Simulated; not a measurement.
Question: SnO$_{2}$ (rutile, P4_2/mnm) is relaxed with LDA in a plane-wave PAW code. What lattice parameters of the conventional cell result?

Answer: a = 4.723 Å, c = 3.190 Å.

Question: Give the free coordinates with the occupied sites.

Answer: In one choice of origin and axes:

```csv
atom,site,symmetry,x,y,z
Sn,2a,m.mm,0.0000,0.0000,0.0000
O,4f,m.2m,0.3061,0.3061,0.0000
```

Question: Is it a metal or does it have a gap at this level?

Answer: A gap of 1.16 eV, direct.

Measured, for comparison: a (Å) 4.737 [room temperature; as given in Zenji Hiroi, Progress in Solid State Chemistry (2015), arXiv:1503.02262] against 4.723; c (Å) 3.186 [room temperature; as given in Zenji Hiroi, Progress in Solid State Chemistry (2015), arXiv:1503.02262] against 3.190. The calculation is for a static lattice.

The cell was relaxed with LDA under the symmetry of its start; phonons on a q-mesh show no instability. Scalar-relativistic: spin–orbit coupling is off unless named, which matters more the heavier the elements.

Potentials: the later of the program's two PAW sets.
